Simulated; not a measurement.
In PBE in a plane-wave PAW code, In in the body-centred tetragonal structure (I4/mmm) relaxes to a = 3.453 Å, c = 4.604 Å. In has 12 nearest neighbours from 3.36 Å (cuboctahedral).

Electronic character: metallic (no gap).

Measured, for comparison: V (Å³/atom) 25.70 [static lattice; 0 K; as given in K. Lejaeghere, V. Van Speybroeck, G. Van Oost et al., Critical reviews in solid state and materials sciences (2013), arXiv:1204.2733] against 27.45. The calculation is for a static lattice.

Its axis ratio c/a = 1.33 departs by over 6 % from that of the usual cell of this phase: another minimum, or an error of the functional. The cell was relaxed with PBE under the symmetry of its start; its stability against distortions is not shown here. Axis ratios of metals converge slowly with the k-mesh, so a and c are less sure than the volume. Scalar-relativistic: spin–orbit coupling is off unless named, which matters more the heavier the elements.

Potentials: the later of the program's two PAW sets.
